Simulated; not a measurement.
According to r²SCAN in a plane-wave PAW code, PtS in the tetragonal phase (P4_2/mmc; Pt on 2c, S on 2e) relaxes to a = 3.496 Å, c = 6.111 Å. Pt has 4 nearest neighbours from 2.32 Å (square planar); S has 4 nearest neighbours from 2.32 Å (tetrahedral). Its formation energy from the elements is -548 meV/atom, with no fitted shifts.

It is gapped at this level: 0.78 eV (direct). The valence maximum lies at M and the conduction minimum at M.

Measured, for comparison: gap (eV) 0.80 [room temperature; as given in M. J. van Setten, M. Giantomassi, X. Gonze et al., Physical review. B. (2017), arXiv:1709.07349] against 0.78 (no spin–orbit coupling). The calculation is for a static lattice.

The workflow started from a Materials Project entry (that database holds measured and hypothetical structures alike); the Crystallography Open Database files this formula in space group No. 131, but the cells were not matched. Its standing as an ambient phase is unchecked. Symmetry was held in the r²SCAN relaxation; whether a distortion lowers the energy is not shown. No spin polarisation was allowed. The references are the lowest solids computed at this level, not always the standard phases. Spin–orbit coupling is left out wherever it is not named.

Potentials: the earlier of the program's two PAW sets. The files were generated under PBE; for other functionals the program regenerates the frozen cores, and for LDA and PBEsol the local potential too.
